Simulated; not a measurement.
# C2H (doublet): correlated methods under varied settings at distance C1–H3 = 0.978 Å

What do other methods, bases and active spaces give for C2H (doublet) at this geometry, and how long do they take?

Computed with an electronic-structure code, Gaussian basis. Level: the settings change from run to run.

### Step 1. The system

The geometry derives from a PBE0/def2-TZVP stationary point (not a proven minimum). One bond is set to the value named and the two fragments are kept rigid.

3 atoms, charge 0, spin multiplicity 2.

Atoms are counted from 1 here; the program's logs count them from 0.

Bond lengths: C1–C2 1.200 Å, C1–H3 0.978 Å. Angles: C2–C1–H3 180.0°.

As a file:

```xyz
3

C     0.0000    0.0000    0.0741
C     0.0000    0.0000   -1.1261
H     0.0000    0.0000    1.0521
```

### Step 2. BCCD(T) on ROHF/6-31G

Input file in.yaml:

```yaml
crystal:
  periodic: [false, false, false]
  atoms:
    - {symbol: C, position_ang: [0.000000, 0.000000, 0.074072]}
    - {symbol: C, position_ang: [0.000000, 0.000000, -1.126144]}
    - {symbol: H, position_ang: [0.000000, 0.000000, 1.052072]}
basis:
  gaussian: {orbitals: 6-31G}
magnetization: {spin_polarized: false, initial_magnetization: 1}
correlation: {method: bccd_t, electrons: outside_noble_gas}
accuracy: high
```

Started as:

```
dft run in.yaml --threads 1 --pin off --events-out ev --progress --plain --max-ram 2393MiB
```

Output, shortened:

```text
Functional definition: HF
  name "HF"
  cite "Fock, Z. Phys. 61, 126 (1930) doi:10.1007/BF01340294"
  parent pbe
[...]
454 factors; integrals over basis functions are off by at most 3.1e-9 eV
[...]
mean field -2070.84956237 eV, -76.1023177449 hartree, gradient 9.5e-8 eV, S^2 0.750000; 6 other end points of the search recorded, 0 dependent functions left out
[...]
determinant -2070.84956237 eV, -76.1023177449 hartree, with singles and doubles -2075.83879570 eV, -76.2856686878 hartree
determinant -2070.38796123 eV, -76.0853542157 hartree, with singles and doubles -2074.46191383 eV, -76.2350692125 hartree
2 core orbitals not correlated: weight in the atoms' cores, before any rotation towards them, 1.000 or more for the frozen orbitals, at most 0.000 for the correlated occupied ones
reference -2070.84956237 eV, -76.1023177449 hartree; 5, 4 occupied and 13, 14 virtual orbitals, 454 factors
second order -4.44705775 eV of doubles, -0.04896724 eV of singles
cycle   1  -4.97754866 eV  change    1.2e-2 eV  update   8.7e-3
[...]
cycle  24  -4.98212629 eV  change  -3.4e-10 eV  update  1.4e-10
perturbative correction -0.16221935 eV, -0.0059614510 hartree
Total energy: -2075.99390800 eV, -76.2913689600 hartree
```

Run time: 0.78 s. Hardware: 1 thread of Arm Neoverse V2, shared host.

From the report: correlation -5.1443 eV; largest double amplitude 0.12.

### Step 3. CISD/6-31G

Edit in.yaml of step 2 so:

```diff
@@ -7,5 +7,5 @@
 basis:
-  gaussian: {orbitals: 6-31G}
+  gaussian: {orbitals: 6-31G, point_charges: [{charge: -0.50, position_ang: [3.417, 0.953, 0.531]}]}
 magnetization: {spin_polarized: false, initial_magnetization: 1}
-correlation: {method: bccd_t, electrons: outside_noble_gas}
-accuracy: high
+correlation: {active_space: {ras: {orbitals: [6, 1, 13], electrons: 13, max_holes: 2, max_particles: 2}, fixed_orbitals: true}}
+scf: {lower_state_search: off}
```

Launched as before.

Output:

```text
Functional definition: HF
  name "HF"
  cite "Fock, Z. Phys. 61, 126 (1930) doi:10.1007/BF01340294"
  parent pbe
  exchange = exact_x
  correlation = 0
these checks for a lower state are left out or cut short: stability, starts, cluster_reference, orbital_swaps, neighbouring_geometries, increment
286 factors; integrals over basis functions are off by at most 2.2e-4 eV
mean field evaluation 1: about -2069.4866 eV, gradient 1.4e1 eV
mean field evaluation 2: about -2069.4973 eV, gradient 1.4e1 eV
mean field evaluation 4: about -2070.7758 eV, gradient 3.3e0 eV
mean field evaluation 8: about -2070.8286 eV, gradient 6.7e-2 eV
mean field -2070.82879569 eV, -76.1015545834 hartree, gradient 2.9e-6 eV, S^2 0.750000; 0 other end points of the search recorded, 0 dependent functions left out
reference -2070.82879569 eV, -76.1015545834 hartree; 7, 6 occupied and 13, 14 virtual orbitals, 286 factors
state -2075.51515558 eV, -76.2737751327 hartree
Total energy: -2075.51515558 eV, -76.2737751327 hartree
Checks for a lower state left out: stability, starts, cluster_reference, orbital_swaps, neighbouring_geometries, increment
```

Wall time 0.45 s (1 thread of Arm Neoverse V2, shared host).

From the report: 16,166 determinants.

### Step 4. CISD/cc-pVDZ

Input file in.yaml:

```yaml
crystal:
  periodic: [false, false, false]
  atoms:
    - {symbol: C, position_ang: [0.000000, 0.000000, 0.074072]}
    - {symbol: C, position_ang: [0.000000, 0.000000, -1.126144]}
    - {symbol: H, position_ang: [0.000000, 0.000000, 1.052072]}
basis:
  gaussian: {orbitals: cc-pVDZ}
magnetization: {spin_polarized: false, initial_magnetization: 1}
correlation: {active_space: {ras: {orbitals: [4, 1, 26], electrons: 9, max_holes: 2, max_particles: 2}, fixed_orbitals: true}}
```

Same command.

Output:

```text
Functional definition: HF
  name "HF"
  cite "Fock, Z. Phys. 61, 126 (1930) doi:10.1007/BF01340294"
  parent pbe
  exchange = exact_x
  correlation = 0
310 factors; integrals over basis functions are off by at most 9.9e-4 eV
mean field evaluation 1: about -2070.1580 eV, gradient 1.7e1 eV
mean field evaluation 2: about -2070.1622 eV, gradient 1.7e1 eV
mean field evaluation 4: about -2071.6681 eV, gradient 3.4e0 eV
mean field evaluation 8: about -2071.7274 eV, gradient 1.7e-4 eV
mean field evaluation 16: about -2071.5148 eV, gradient 1.0e-5 eV
mean field -2071.72740442 eV, -76.1345778452 hartree, gradient 2.6e-6 eV, S^2 0.750000; 6 other end points of the search recorded, 0 dependent functions left out
reference -2071.72740442 eV, -76.1345778452 hartree; 7, 6 occupied and 26, 27 virtual orbitals, 310 factors
state -2077.92920965 eV, -76.3624899835 hartree
Total energy: -2077.92920965 eV, -76.3624899835 hartree
```

It took 0.78 s on 1 thread of Arm Neoverse V2, shared host.

From the report: 7,699 determinants.

### Step 5. NEVPT2(1,7)/def2-SVP

Input file in.yaml:

```yaml
crystal:
  periodic: [false, false, false]
  atoms:
    - {symbol: C, position_ang: [0.000000, 0.000000, 0.074072]}
    - {symbol: C, position_ang: [0.000000, 0.000000, -1.126144]}
    - {symbol: H, position_ang: [0.000000, 0.000000, 1.052072]}
basis:
  gaussian: {orbitals: def2-SVP}
magnetization: {spin_polarized: false, initial_magnetization: 1}
correlation: {method: sc_nevpt2, electrons: all, active_space: {window: {electrons: 1, orbitals: 7}}}
accuracy: high
```

Same command.

Output, shortened:

```text
Functional definition: HF
  name "HF"
  cite "Fock, Z. Phys. 61, 126 (1930) doi:10.1007/BF01340294"
  parent pbe
[...]
656 factors; integrals over basis functions are off by at most 3.0e-9 eV
[...]
mean field -2069.95677310 eV, -76.0695083444 hartree, gradient 2.9e-8 eV, S^2 0.750000; 6 other end points of the search recorded, 0 dependent functions left out
reference -2069.95677310 eV, -76.0695083444 hartree; 7, 6 occupied and 26, 27 virtual orbitals, 656 factors
state -2069.95677310 eV, -76.0695083444 hartree
state -2069.95677310 eV, -76.0695083444 hartree; corrected -2076.05838404 eV, -76.2937384104 hartree
state -2069.63167755 eV, -76.0575613033 hartree
state -2069.63167755 eV, -76.0575613033 hartree; corrected -2075.14173986 eV, -76.2600523584 hartree
state -2069.95677310 eV, -76.0695083444 hartree; corrected -2076.05838404 eV, -76.2937384104 hartree
WARN: 6 active orbitals are nearly empty or full. The corrections depend on them more than the energy does, and are more stable in an active space without them
Total energy: -2076.05838404 eV, -76.2937384104 hartree
```

It took 1.2 s on 1 thread of Arm Neoverse V2, shared host.

From the report: 5 determinants; active occupations 1.00, 0.00, 0.00, 0.00, 0.00, 0.00, 0.00. The report marks this result as in doubt.

### Step 6. HF/aug-cc-pVDZ

Input file in.yaml:

```yaml
crystal:
  periodic: [false, false, false]
  atoms:
    - {symbol: C, position_ang: [0.000000, 0.000000, 0.074072]}
    - {symbol: C, position_ang: [0.000000, 0.000000, -1.126144]}
    - {symbol: H, position_ang: [0.000000, 0.000000, 1.052072]}
basis:
  gaussian: {orbitals: aug-cc-pVDZ}
magnetization: {spin_polarized: false, initial_magnetization: 1}
hamiltonian: {xc: hf}
output: {orbitals: {seedname: orbitals}}
```

Launched as before.

Output:

```text
Functional definition: HF
  name "HF"
  cite "Fock, Z. Phys. 61, 126 (1930) doi:10.1007/BF01340294"
  parent pbe
  exchange = exact_x
  correlation = 0
634 factors; their error is unknown
mean field evaluation 1: about -2069.8152 eV, gradient 2.0e1 eV
mean field evaluation 2: about -2071.2970 eV, gradient 1.0e1 eV
mean field evaluation 4: about -2071.6936 eV, gradient 1.2e0 eV
mean field evaluation 8: about -2071.7928 eV, gradient 3.0e-1 eV
mean field evaluation 16: about -2071.7931 eV, gradient 1.1e-5 eV
mean field evaluation 32: about -2071.6050 eV, gradient 2.6e-1 eV
mean field -2071.79310469 eV, -76.1369922855 hartree, gradient 1.1e-5 eV, S^2 0.750000; 1 other end points of the search recorded, 0 dependent functions left out
reference -2071.79310469 eV, -76.1369922855 hartree; 7, 6 occupied and 48, 49 virtual orbitals, 634 factors
Total energy: -2071.79310469 eV, -76.1369922855 hartree
```

Run time: 0.36 s. Hardware: 1 thread of Arm Neoverse V2, shared host.

### Step 7. NEVPT4(SD)(3,8)/6-31G

Edit in.yaml of step 6 so:

```diff
@@ -7,5 +7,4 @@
 basis:
-  gaussian: {orbitals: aug-cc-pVDZ}
+  gaussian: {orbitals: 6-31G, fitting: {mean_field: def2-universal-jkfit}}
 magnetization: {spin_polarized: false, initial_magnetization: 1}
-hamiltonian: {xc: hf}
-output: {orbitals: {seedname: orbitals}}
+correlation: {method: fic_nevpt4_sd, electrons: outside_noble_gas, active_space: {window: {electrons: 3, orbitals: 8}}}
```

Launched as before.

Output:

```text
Functional definition: HF
  name "HF"
  cite "Fock, Z. Phys. 61, 126 (1930) doi:10.1007/BF01340294"
  parent pbe
  exchange = exact_x
  correlation = 0
168 factors; integrals over basis functions are off by at most 1.3e-2 eV
mean field evaluation 1: about -2069.4677 eV, gradient 1.5e1 eV
mean field evaluation 2: about -2070.6172 eV, gradient 7.7e0 eV
mean field evaluation 4: about -2070.8472 eV, gradient 7.8e-1 eV
mean field evaluation 8: about -2068.7997 eV, gradient 2.2e1 eV
mean field evaluation 16: about -2070.6246 eV, gradient 2.0e0 eV
mean field -2070.84906108 eV, -76.1022993228 hartree, gradient 8.8e-7 eV, S^2 0.750000; 6 other end points of the search recorded, 0 dependent functions left out
reference -2070.84906108 eV, -76.1022993228 hartree; 7, 6 occupied and 13, 14 virtual orbitals, 168 factors
state -2071.95922307 eV, -76.1430970233 hartree
state -2071.95922307 eV, -76.1430970233 hartree; corrected -2075.87467983 eV, -76.2869874053 hartree
Total energy: -2075.87467983 eV, -76.2869874053 hartree
```

Wall time 1.9 s (1 thread of Arm Neoverse V2, shared host).

From the report: 112 determinants; active occupations 1.91, 1.00, 0.08, 0.00, 0.00, 0.00, 0.00, 0.00.

### Step 8. CCSDTQ on ROHF/STO-3G

Input file in.yaml:

```yaml
crystal:
  periodic: [false, false, false]
  atoms:
    - {symbol: C, position_ang: [0.000000, 0.000000, 0.074072]}
    - {symbol: C, position_ang: [0.000000, 0.000000, -1.126144]}
    - {symbol: H, position_ang: [0.000000, 0.000000, 1.052072]}
basis:
  gaussian: {orbitals: STO-3G, point_charges: [{charge: 0.50, position_ang: [3.977, 0.065, -0.973]}]}
magnetization: {spin_polarized: false, initial_magnetization: 1}
correlation: {method: ccsdtq, electrons: outside_noble_gas, diis_vectors: 4}
scf: {omitted_lower_state_checks: [cluster_reference]}
```

Launched as before.

Output, shortened:

```text
Functional definition: HF
  name "HF"
  cite "Fock, Z. Phys. 61, 126 (1930) doi:10.1007/BF01340294"
  parent pbe
[...]
168 factors; integrals over basis functions are off by at most 1.7e-8 eV
[...]
mean field -2045.33196252 eV, -75.1645632467 hartree, gradient 7.5e-7 eV, S^2 0.750000; 11 other end points of the search recorded, 0 dependent functions left out
2 core orbitals not correlated: weight in the atoms' cores, before any rotation towards them, 1.000 or more for the frozen orbitals, at most 0.000 for the correlated occupied ones
reference -2045.33196252 eV, -75.1645632467 hartree; 5, 4 occupied and 4, 5 virtual orbitals, 168 factors
second order -3.65279043 eV of doubles, -0.04245493 eV of singles
cycle   1  -3.87531221 eV  change   -1.8e-1 eV  update   6.4e-2
[...]
cycle  23  -4.35930199 eV  change   -5.5e-7 eV  update   1.9e-7
Total energy: -2049.69126451 eV, -75.3247646402 hartree
Checks for a lower state left out: cluster_reference
```

Wall time 7 s (1 thread of Arm Neoverse V2, shared host).

From the report: correlation -4.3593 eV; T1 0.026; largest double amplitude 0.15.

### Step 9. HF/6-31G

Input file in.yaml:

```yaml
crystal:
  periodic: [false, false, false]
  atoms:
    - {symbol: C, position_ang: [0.000000, 0.000000, 0.074072]}
    - {symbol: C, position_ang: [0.000000, 0.000000, -1.126144]}
    - {symbol: H, position_ang: [0.000000, 0.000000, 1.052072]}
basis:
  gaussian: {orbitals: 6-31G}
magnetization: {spin_polarized: true, initial_magnetization: 1}
hamiltonian: {xc: hf}
output: {orbitals: {seedname: orbitals}}
```

Same command.

Output:

```text
Functional definition: HF
  name "HF"
  cite "Fock, Z. Phys. 61, 126 (1930) doi:10.1007/BF01340294"
  parent pbe
  exchange = exact_x
  correlation = 0
286 factors; integrals over basis functions are off by at most 2.2e-4 eV
mean field evaluation 1: about -2069.4887 eV, gradient 1.2e1 eV
mean field evaluation 2: about -2069.4995 eV, gradient 1.2e1 eV
mean field evaluation 4: about -2070.8525 eV, gradient 3.3e0 eV
mean field evaluation 8: about -2071.3667 eV, gradient 4.1e-1 eV
mean field evaluation 16: about -2071.3741 eV, gradient 1.2e-5 eV
mean field evaluation 32: about -2070.4191 eV, gradient 3.7e-2 eV
mean field -2071.37412170 eV, -76.1215949446 hartree, gradient 1.2e-5 eV, S^2 1.198663; 2 other end points of the search recorded, 0 dependent functions left out
reference -2071.37412170 eV, -76.1215949446 hartree; 7, 6 occupied and 13, 14 virtual orbitals, 286 factors
Total energy: -2071.37412170 eV, -76.1215949446 hartree
```

Wall time 0.12 s (1 thread of Arm Neoverse V2, shared host).

From the report: ⟨S²⟩ of the determinant 1.199 (pure doublet: 0.75).

### Step 10. MRCISD+Q(1,4)/6-31G*

Input file in.yaml:

```yaml
crystal:
  periodic: [false, false, false]
  atoms:
    - {symbol: C, position_ang: [0.000000, 0.000000, 0.074072]}
    - {symbol: C, position_ang: [0.000000, 0.000000, -1.126144]}
    - {symbol: H, position_ang: [0.000000, 0.000000, 1.052072]}
basis:
  gaussian: {orbitals: "6-31G*"}
magnetization: {spin_polarized: false, initial_magnetization: 1}
correlation: {method: fic_mrcisd_q, electrons: valence, active_space: {window: {electrons: 1, orbitals: 4}}}
```

Launched as before.

Output, shortened:

```text
Functional definition: HF
  name "HF"
  cite "Fock, Z. Phys. 61, 126 (1930) doi:10.1007/BF01340294"
  parent pbe
[...]
321 factors; integrals over basis functions are off by at most 6.1e-4 eV
[...]
mean field -2071.54182414 eV, -76.1277578957 hartree, gradient 2.9e-6 eV, S^2 0.750000; 6 other end points of the search recorded, 0 dependent functions left out
reference -2071.54182414 eV, -76.1277578957 hartree; 7, 6 occupied and 25, 26 virtual orbitals, 321 factors
state -2071.54182414 eV, -76.1277578957 hartree
contracted CI cycle   1: correlation 0.00000000 eV, 0.0000000000 hartree, residual 2.26e1 eV
contracted CI cycle   2: correlation -5.88148335 eV, -0.2161405265 hartree, residual 3.83e0 eV
contracted CI cycle   3: correlation -6.13881530 eV, -0.2255973013 hartree, residual 1.20e0 eV
contracted CI cycle   4: correlation -6.17015782 eV, -0.2267491175 hartree, residual 4.67e-1 eV
[...]
contracted CI cycle   3: correlation -5.67634213 eV, -0.2086017258 hartree, residual 1.06e0 eV
contracted CI cycle   4: correlation -5.69963706 eV, -0.2094577987 hartree, residual 3.44e-1 eV
contracted CI cycle   5: correlation -5.70171495 eV, -0.2095341596 hartree, residual 1.02e-1 eV
contracted CI cycle   6: correlation -5.70190598 eV, -0.2095411797 hartree, residual 3.83e-2 eV
contracted CI cycle   7: correlation -5.70193812 eV, -0.2095423608 hartree, residual 1.51e-2 eV
contracted CI cycle   8: correlation -5.70194269 eV, -0.2095425288 hartree, residual 4.93e-3 eV
contracted CI cycle   9: correlation -5.70194308 eV, -0.2095425434 hartree, residual 1.49e-3 eV
contracted CI cycle  10: correlation -5.70194312 eV, -0.2095425448 hartree, residual 4.74e-4 eV
state -2071.33233145 eV, -76.1200591814 hartree; corrected -2077.53654285 eV, -76.3480597450 hartree
state -2071.54182414 eV, -76.1277578957 hartree; corrected -2078.37299994 eV, -76.3787989758 hartree
WARN: 3 active orbitals are nearly empty or full. The corrections depend on them more than the energy does, and are more stable in an active space without them
Total energy: -2078.37299994 eV, -76.3787989758 hartree
```

Wall time 1.2 s (1 thread of Arm Neoverse V2, shared host).

From the report: 2 determinants; active occupations 1.00, 0.00, 0.00, 0.00. The report marks this result as in doubt.

### Step 11. The runs in one table

Where basis and cores are those of an earlier FCI/6-31G run (-2076.0356 eV), and the state is the same kind, the miss against it is given. † marks a result that the program doubts.

```tsv
level	correlated	functions	energy (eV)	from FCI (meV)	time
BCCD(T) on ROHF/6-31G	outside noble gas	20	-2075.9939	41.7	0.78 s
CISD/6-31G (beside a point charge)	all	20	-2075.5152		0.45 s
CISD/cc-pVDZ	valence	33	-2077.9292		0.78 s
NEVPT2(1,7)/def2-SVP †	all	33	-2076.0584		1.2 s
HF/aug-cc-pVDZ		55	-2071.7931		0.36 s
NEVPT4(SD)(3,8)/6-31G	outside noble gas	20	-2075.8747	160.9	1.9 s
CCSDTQ on ROHF/STO-3G (beside a point charge)	outside noble gas	11	-2049.6913		7 s
HF/6-31G		20	-2071.3741	4661.5	0.12 s
MRCISD+Q(1,4)/6-31G* †	valence	32	-2078.3730		1.2 s
```

### Step 12. Summary of results

| quantity | value |
| --- | --- |
| runs | 9 |
| quickest | HF/6-31G, 0.12 s |
| slowest | CCSDTQ on ROHF/STO-3G (beside a point charge), 7 s |
| nearest to FCI | BCCD(T) on ROHF/6-31G (+41.7 meV) |

In words: Total energies in different bases or with other cores can't be set against each other. CCSDTQ on ROHF/STO-3G (beside a point charge) took 58 times as long as HF/6-31G. Among the comparable runs the misses span +42 to +4661 meV.
